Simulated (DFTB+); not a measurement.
DFTB+ input (SCC-DFTB): The folder sk holds the Slater-Koster set scc that CP2K ships.

```
Geometry = xyzFormat {
5

O     -0.09788910    -0.14223064     0.59918690
C      0.11020707     0.04653981    -0.61310884
H      0.09106748     1.04600479    -1.05194397
H      0.31173752    -0.84557014    -1.20537534
H     -0.28093466     0.65817156     1.14247713
}
Hamiltonian = DFTB {
  SCC = Yes
  SCCTolerance = 1e-8
  MaxSCCIterations = 300
  Charge = 1
  SlaterKosterFiles = Type2FileNames {
    Prefix = "sk/"
    Separator = ""
    Suffix = ".spl"
    LowerCaseTypeName = Yes
  }
  MaxAngularMomentum {
    C = "p"
    H = "s"
    O = "p"
  }
  Filling = Fermi { Temperature [K] = 0 }
}
ParserOptions { ParserVersion = 14 }
```

Output:

```
|===============================================================================
|
|  DFTB+ development version
|
|  Copyright (C) 2006 - 2025  DFTB+ developers group
|
|===============================================================================
|
|  When publishing results obtained with DFTB+, please cite the following
|  reference:
|
|    Recent Developments in DFTB+, a Software Package for Efficient Atomistic
|    Quantum Mechanical Simulations, J. Phys. Chem. A 129, 5373−5390 (2025).
|    [https://doi.org/10.1021/acs.jpca.5c01146]
|
|  You should also cite additional publications crediting the parametrization
|  data you use. Please consult the documentation of the SK-files for the
|  references.
|
|===============================================================================

Reading input file 'dftb_in.hsd'
Parser version: 14

--------------------------------------------------------------------------------
Reading SK-files:
./sk/oo.spl
./sk/oc.spl
./sk/oh.spl
./sk/cc.spl
./sk/ch.spl
./sk/hh.spl
Done.

Processed input in HSD format written to 'dftb_pin.hsd'

Starting initialization...
--------------------------------------------------------------------------------
WARNING!
-> Dipole printed for a charged system : origin dependent quantity
Mode:                        Static calculation
Self consistent charges:     Yes
SCC-tolerance:                 0.100000E-07
Max. scc iterations:                    300
Shell resolved Hubbard:      No
Spin polarisation:           No
Nr. of up electrons:             6.000000
Nr. of down electrons:           6.000000
Periodic boundaries:         No
Electronic solver:           Relatively robust
Mixer:                       Broyden mixer
Mixing parameter:                  0.200000
Nr. of chrg. vec. in memory:            300
Max. SCC-cycles:                        300
Electronic temperature:              0.100000E-07 H      0.272114E-06 eV
Initial charges:             Set automatically (system chrg:   0.100E+01)
Included shells:             O:  s, p
                             C:  s, p
                             H:  s
Extra options:
                             Mulliken analysis

--------------------------------------------------------------------------------

***  Geometry step: 0

 iSCC Total electronic   Diff electronic      SCC error
    1   -0.59372696E+01    0.00000000E+00    0.91233494E+00
    2   -0.59583227E+01   -0.59372696E+01    0.58797072E+00
    3   -0.59720711E+01   -0.21053097E-01    0.11008333E+00
    4   -0.59687301E+01   -0.13748372E-01    0.24379114E+00
    5   -0.59726852E+01    0.33409984E-02    0.22072067E-01
    6   -0.59727021E+01   -0.39550706E-02    0.14786001E-01
    7   -0.59727150E+01   -0.16925119E-04    0.21321522E-03
    8   -0.59727150E+01   -0.12890986E-04    0.35460656E-03
    9   -0.59727150E+01    0.53477214E-08    0.13712816E-04
   10   -0.59727150E+01   -0.72941839E-08    0.12125161E-06
>> Charges saved for restart in charges.bin
   11   -0.59727150E+01   -0.13801404E-10    0.13497115E-09

Total Energy:                       -5.8053273362 H         -157.9710 eV
Extrapolated to 0K:                 -5.8053273362 H         -157.9710 eV
Total Mermin free energy:           -5.8053273362 H         -157.9710 eV
Force related energy:               -5.8053273362 H         -157.9710 eV

 Fermi distribution function

Calculation with static geometry

********************************************************************************
 iSCC Total electronic   Diff electronic      SCC error
   11   -0.59727150E+01   -0.13801404E-10    0.13497115E-09
********************************************************************************

 Total charge:     1.00000000

 Atomic gross charges (e)
 Atom           Charge
    1      -0.05394164
    2       0.33782387
    3       0.14731748
    4       0.17072157
    5       0.39807872

Nr. of electrons (up):     12.00000000
Atom populations (up)
 Atom       Population
    1       6.05394164
    2       3.66217613
    3       0.85268252
    4       0.82927843
    5       0.60192128

l-shell populations (up)
 Atom Sh.   l       Population
    1   1   0       1.68543725
    1   2   1       4.36850439
    2   1   0       1.25555025
    2   2   1       2.40662589
    3   1   0       0.85268252
    4   1   0       0.82927843
    5   1   0       0.60192128

Orbital populations (up)
 Atom Sh.   l   m       Population  Label
    1   1   0   0       1.68543725  s
    1   2   1  -1       1.64862755  p_y
    1   2   1   0       1.27181078  p_z
    1   2   1   1       1.44806606  p_x
    2   1   0   0       1.25555025  s
    2   2   1  -1       1.01026586  p_y
    2   2   1   0       0.83867537  p_z
    2   2   1   1       0.55768465  p_x
    3   1   0   0       0.85268252  s
    4   1   0   0       0.82927843  s
    5   1   0   0       0.60192128  s

Fermi level:                        -0.5230641377 H          -14.2333 eV
Band energy:                       -10.0324034641 H         -272.9956 eV
TS:                                  0.0000000000 H            0.0000 eV
Band free energy (E-TS):           -10.0324034641 H         -272.9956 eV
Extrapolated E(0K):                -10.0324034641 H         -272.9956 eV
Input / Output electrons (q):     12.0000000000     12.0000000000

Energy H0:                          -6.1320588432 H         -166.8618 eV
Energy SCC:                          0.1593438714 H            4.3360 eV
Total Electronic energy:            -5.9727149718 H         -162.5258 eV
Repulsive energy:                    0.1673876357 H            4.5548 eV
Total energy:                       -5.8053273362 H         -157.9710 eV
Extrapolated to 0:                  -5.8053273362 H         -157.9710 eV
Total Mermin free energy:           -5.8053273362 H         -157.9710 eV
Force related energy:               -5.8053273362 H         -157.9710 eV

Non-constrained calculation

SCC converged

Warning: dipole moment is not defined absolutely!
Dipole moment:   -0.00507785    0.55772661   -0.27476880 au
Dipole moment:   -0.01290660    1.41759975   -0.69839268 Debye
```

The dipole moment of an ion depends on the origin.
